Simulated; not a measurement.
AgF2 in space group Pbca (No. 61; Ag on 4a, F on 8c) is relaxed with r²SCAN+D4 in a plane-wave PAW code. What lattice parameters of the conventional cell result?

a = 5.129 Å, b = 5.612 Å, c = 5.738 Å.

These are the values of the symmetrised cell.

Give the free coordinates with the occupied sites.

In one choice of origin and axes:

```
atom  site  symmetry       x       y       z
----  ----  --------  ------  ------  ------
Ag      4a        -1  0.0000  0.0000  0.0000
F       8c         1  0.1847  0.1959  0.3693
```

Is it a metal or does it have a gap at this level?

A gap of 0.73 eV, indirect.

Measured, for comparison: gap (eV) 3.40 [optical gap; temperature not stated; as given in Nimrod Bachar, Kacper Koteras, Jakub Gawraczynski et al., Physical Review Research (2022), arXiv:2105.08862] against 0.73 (no spin–orbit coupling). The calculation is for a static lattice.

The first step of the workflow began from a Materials Project structure, measured or hypothetical; the Crystallography Open Database files this formula in space group No. 61, but the cells were not matched. Its standing as an ambient phase is unchecked. The cell was relaxed with r²SCAN+D4 under the symmetry of its start, as lowered by the spin order; its stability against distortions is not shown here. Magnetic state: antiferromagnetic, the only order run, not a proven ground state. Other orbital occupations within this spin state were not tried. No Hubbard U is applied. Scalar-relativistic: spin–orbit coupling is off unless named, which matters more the heavier the elements.

Potentials: the earlier of the program's two PAW sets. The files were generated under PBE; for other functionals the program regenerates the frozen cores, and for LDA and PBEsol the local potential too.
